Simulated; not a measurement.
SnTe:
```
SnTe
1.0
    0.00000     3.14418     3.14418
    3.14418     0.00000     3.14418
    3.14418     3.14418     0.00000
Te Sn
1 1
Direct
  0.00000   0.00000   0.00000
  0.50000   0.50000   0.50000
```

Relaxed with PBEsol. Special points in fractions of this cell's reciprocal vectors: Γ (0.000, 0.000, 0.000); X (0.500, 0.000, 0.500); U (0.625, 0.250, 0.625); K (0.375, 0.375, 0.750); L (0.500, 0.500, 0.500); W (0.500, 0.250, 0.750).

**Question.** List the band energies nearest the Fermi level at these points for the unnamed program at the PBEsol level (PAW).

**Answer.** In eV from the Fermi level; about four levels below and three above (degenerate sets whole), none deeper than 8.9 eV; points with the same levels are listed once.

| k | below | above |
|---|---|---|
| Γ | -4.73 -2.19 -2.19 -2.19 | 3.31 3.31 3.31 |
| X | -6.53 -5.68 -3.81 -3.81 | 2.04 4.90 4.90 |
| U | -7.50 -5.28 -3.31 -2.78 | 3.00 3.02 4.11 |
| L | -8.43 -1.85 -1.85 -0.09 | 0.07 0.31 0.31 |
| W | -7.45 -4.92 -4.92 -0.85 | 0.79 4.54 4.54 |

Space group Fm-3m (rock salt). The PBEsol relaxation kept the symmetry of its start. The measured gap is 0.30 eV (bulk gap, ARPES or transport; rounded; 0 K or low temperature; 4 K; as given in Yoichi Ando, Journal of the Physical Society of Japan (2013), arXiv:1304.5693), which this level misses. The Fermi level of a semimetal is unsure by some 0.05 eV on such meshes. Scalar-relativistic: spin–orbit coupling is off unless named, which matters more the heavier the elements.

Potentials: the later of the program's two PAW sets.
